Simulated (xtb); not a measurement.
Relaxation of [H3Si]+ (intended: bonds Si1–H2, Si1–H3, Si1–H4; every atom displaced at random, sigma 0.10 A). Method: GFN2-xTB (xtb 6.7.1).

```bash
xtb start.xyz --gfn 2 --chrg 1 --uhf 0 --ohess vtight --cycles 600 --iterations 500
```

```xyz
4

Si     0.100168    -0.026715    -0.036193
H     -1.352138    -0.192210     0.808053
H     -0.206357     1.041445    -0.997585
H      1.458327    -0.822520     0.225724
```

Output:

```
   -------------------------------------------------
          |                Calculation Setup                |
           -------------------------------------------------

          program call               : xtb start.xyz --gfn 2 --chrg 1 --uhf 0 --ohess vtight --cycles 600 --iterations 500
          coordinate file            : start.xyz


           -------------------------------------------------
          |                 G F N 2 - x T B                 |
           -------------------------------------------------

        Reference                      10.1021/acs.jctc.8b01176
      * Hamiltonian:
        H0-scaling (s, p, d)           1.850000    2.230000    2.230000
        zeta-weighting                 0.500000
      * Dispersion:
        s8                             2.700000
        a1                             0.520000
        a2                             5.000000
        s9                             5.000000
      * Repulsion:
        kExp                           1.500000    1.000000
        rExp                           1.000000
      * Coulomb:
        alpha                          2.000000
        third order                    shell-resolved
        anisotropic                    true
        a3                             3.000000
        a5                             4.000000
        cn-shift                       1.200000
        cn-exp                         4.000000
        max-rad                        5.000000


          ...................................................
          :                      SETUP                      :
          :.................................................:
          :  # basis functions                  13          :
          :  # atomic orbitals                  12          :
          :  # shells                            6          :
          :  # electrons                         6          :
          :  max. iterations                   500          :
          :  Hamiltonian                  GFN2-xTB          :
          :  restarted?                      false          :
          :  GBSA solvation                  false          :
          :  PC potential                    false          :
          :  electronic temp.          300.0000000     K    :
          :  accuracy                    1.0000000          :
          :  -> integral cutoff          0.2500000E+02      :
          :  -> integral neglect         0.1000000E-07      :
          :  -> SCF convergence          0.1000000E-05 Eh   :
          :  -> wf. convergence          0.1000000E-03 e    :
          :  Broyden damping             0.4000000          :
          :  net charge                          1          :
          :  unpaired electrons                  0          :
          ...................................................

 iter      E             dE          RMSdq      gap      omega  full diag
   1     -2.7328215 -0.273282E+01  0.162E+01    4.30       0.0  T
   2     -2.7801413 -0.473198E-01  0.110E+01    3.37       1.0  T
   3     -2.7794287  0.712577E-03  0.226E+00    3.18       1.0  T
   4     -2.7813282 -0.189943E-02  0.808E-01    3.73       1.0  T
   5     -2.7826515 -0.132336E-02  0.440E-01    3.46       1.0  T
   6     -2.7827258 -0.742482E-04  0.368E-01    3.63       1.0  T
   7     -2.7829311 -0.205338E-03  0.128E-01    3.58       1.0  T
   8     -2.7829578 -0.267427E-04  0.249E-02    3.55       2.0  T
   9     -2.7829588 -0.989057E-06  0.358E-03    3.55      14.0  T
  10     -2.7829589 -0.178331E-07  0.157E-03    3.55      31.8  T
  11     -2.7829589 -0.414215E-08  0.192E-04    3.55     260.8  T
  12     -2.7829589 -0.483413E-10  0.292E-05    3.55    1711.3  T

   *** convergence criteria satisfied after 12 iterations ***

         #    Occupation            Energy/Eh            Energy/eV
      -------------------------------------------------------------
         1        2.0000           -0.9718725             -26.4460
         2        2.0000           -0.6913675             -18.8131
         3        2.0000           -0.6689352             -18.2027 (HOMO)
         4                         -0.5385221             -14.6539 (LUMO)
         5                         -0.4885332             -13.2937
         6                         -0.4726158             -12.8605
         7                         -0.4118092             -11.2059
         8                         -0.3704991             -10.0818
       ...                                ...                  ...
        12                          0.3937482              10.7144
      -------------------------------------------------------------
                  HL-Gap            0.1304132 Eh            3.5487 eV
             Fermi-level           -0.6037286 Eh          -16.4283 eV


         :::::::::::::::::::::::::::::::::::::::::::::::::::::
         ::                     SUMMARY                     ::
         :::::::::::::::::::::::::::::::::::::::::::::::::::::
[...]
         1        2.0000           -1.0002912             -27.2193
         2        2.0000           -0.6968755             -18.9629
         3        2.0000           -0.6968738             -18.9629 (HOMO)
         4                         -0.5485663             -14.9272 (LUMO)
         5                         -0.4771632             -12.9843
         6                         -0.4771602             -12.9842
         7                         -0.4262038             -11.5976
         8                         -0.3839031             -10.4465
         9                         -0.3839024             -10.4465
        10                          0.3503881               9.5345
        11                          0.3504091               9.5351
        12                          0.3523277               9.5873
      -------------------------------------------------------------
                  HL-Gap            0.1483075 Eh            4.0357 eV
             Fermi-level           -0.6227200 Eh          -16.9451 eV

     #   Z          covCN         q      C6AA      α(0)
     1  14 Si       2.754     0.641   168.608    28.515
     2   1 H        0.918     0.120     1.618     1.989
     3   1 H        0.918     0.120     1.618     1.989
     4   1 H        0.918     0.120     1.618     1.989

 Mol. C6AA /au·bohr⁶  :        278.081452
 Mol. C8AA /au·bohr⁸  :      15026.929964
 Mol. α(0) /au        :         34.482103


Wiberg/Mayer (AO) data.
largest (>0.10) Wiberg bond orders for each atom

 ---------------------------------------------------------------------------
     #   Z sym  total        # sym  WBO       # sym  WBO       # sym  WBO
 ---------------------------------------------------------------------------
     1  14 Si   2.694 --     2 H    0.898     4 H    0.898     3 H    0.898
     2   1 H    0.986 --     1 Si   0.898
     3   1 H    0.986 --     1 Si   0.898
     4   1 H    0.986 --     1 Si   0.898
 ---------------------------------------------------------------------------

Topologies differ in total number of bonds
Writing topology from bond orders to xtbtopo.mol

molecular dipole:
                 x           y           z       tot (Debye)
 q only:       -0.001      -0.003      -0.003
   full:       -0.003      -0.008      -0.007       0.028
Molecule has the following symmetry elements: (C3) 3*(C2) (S3) 4*(sigma)
It seems to be the D3h point group
molecular quadrupole (traceless):
                xx          xy          yy          xz          yz          zz
 q only:        0.493      -0.456      -0.385      -0.393      -0.923      -0.108
  q+dip:        1.010      -0.935      -0.789      -0.805      -1.892      -0.221
   full:       -0.159       0.147       0.124       0.126       0.297       0.035

           -------------------------------------------------
          |                Geometry Summary                 |
           -------------------------------------------------

      molecular mass/u    :       31.1093210
   center of mass at/Å    :       -0.0012782      -0.0030059      -0.0025986
  moments of inertia/u·Å² :        0.3244416E+01   0.3244512E+01   0.6488705E+01
rotational constants/cm⁻¹ :        0.5195891E+01   0.5195737E+01   0.2597997E+01

 * 3 selected distances

     #   Z          #   Z                                           value/Å
     1  14 Si       2   1 H                                       1.4648911 (max)
     1  14 Si       3   1 H                                       1.4648881 (min)
     1  14 Si       4   1 H                                       1.4648909

 * 1 distinct bonds (by element types)

   Z      Z             #   av. dist./Å        max./Å        min./Å
   1 H   14 Si          3     1.4648900     1.4648911     1.4648881

           -------------------------------------------------
          |               Frequency Printout                |
           -------------------------------------------------
 projected vibrational frequencies (cm⁻¹)
eigval :       -0.00    -0.00    -0.00     0.00     0.00     0.00
eigval :      670.91   671.19   740.39  2311.17  2316.75  2316.85
 reduced masses (amu)
   1:  5.83   2: 23.61   3: 23.85   4: 19.94   5:  2.48   6:  3.68   7:  2.31   8:  2.31
   9:  3.64  10:  1.01  11:  2.34  12:  2.34
 IR intensities (km·mol⁻¹)
   1:  6.20   2: 28.98   3: 29.25   4: 24.15   5:  1.85   6:  3.42   7:143.77   8:142.51
   9: 21.23  10:  0.01  11: 74.98  12: 74.66
 Raman intensities (Ä⁴*amu⁻¹)
   1:  0.00   2:  0.00   3:  0.00   4:  0.00   5:  0.00   6:  0.00   7:  0.00   8:  0.00
   9:  0.00  10:  0.00  11:  0.00  12:  0.00
 output can be read by thermo (or use thermo option).
 writing <g98.out> molden fake output.
 recommended (thermochemical) frequency scaling factor: 1.0
           -------------------------------------------------
          |             Thermodynamic Functions             |
           -------------------------------------------------

d3h symmetry found (for desy threshold:  0.10E+00) used in thermo

          ...................................................
          :                      SETUP                      :
          :.................................................:
          :  # frequencies                           6      :
          :  # imaginary freq.                       0      :
          :  linear?                             false      :
          :  only rotor calc.                    false      :
          :  symmetry                              d3h      :
          :  rotational number                       6      :
          :  scaling factor                  1.0000000      :
          :  rotor cutoff                   50.0000000 cm⁻¹ :
          :  imag. cutoff                  -20.0000000 cm⁻¹ :
          :.................................................:

    mode    ω/cm⁻¹     T·S(HO)/kcal·mol⁻¹    T·S(FR)/kcal·mol⁻¹   T·S(vib)
   ------------------------------------------------------------------------
   ------------------------------------------------------------------------

   temp. (K)  partition function   enthalpy   heat capacity  entropy
                                   cal/mol     cal/K/mol   cal/K/mol   J/K/mol
 298.15  VIB   1.11                  218.120      2.536      0.947
         ROT   105.                  888.752      2.981     12.234
         INT   117.                 1106.872      5.517     13.181
         TR   0.168E+27             1481.254      4.968     36.221
         TOT                        2588.1263    10.4848    49.4021   206.6985

       T/K    H(0)-H(T)+PV         H(T)/Eh          T*S/Eh         G(T)/Eh
   ------------------------------------------------------------------------
    298.15    0.412444E-02    0.246901E-01    0.234725E-01    0.121753E-02
   ------------------------------------------------------------------------

         :::::::::::::::::::::::::::::::::::::::::::::::::::::
         ::                  THERMODYNAMIC                  ::
         :::::::::::::::::::::::::::::::::::::::::::::::::::::
         :: total free energy          -2.787256713229 Eh   ::
         ::.................................................::
         :: total energy               -2.788474242323 Eh   ::
         :: zero point energy           0.020565628718 Eh   ::
         :: G(RRHO) w/o ZPVE           -0.019348099624 Eh   ::
         :: G(RRHO) contrib.            0.001217529094 Eh   ::
         :::::::::::::::::::::::::::::::::::::::::::::::::::::

optimized geometry written to: xtbopt.xyz


           -------------------------------------------------
          | TOTAL ENERGY               -2.788474242323 Eh   |
          | TOTAL ENTHALPY             -2.763784171769 Eh   |
          | TOTAL FREE ENERGY          -2.787256713229 Eh   |
          | GRADIENT NORM               0.000790156029 Eh/α |
          | HOMO-LUMO GAP               4.035651205166 eV   |
           -------------------------------------------------
```

xtb reports convergence, but the final gradient norm is 0.00079 Eh/bohr, too large for a stationary point.
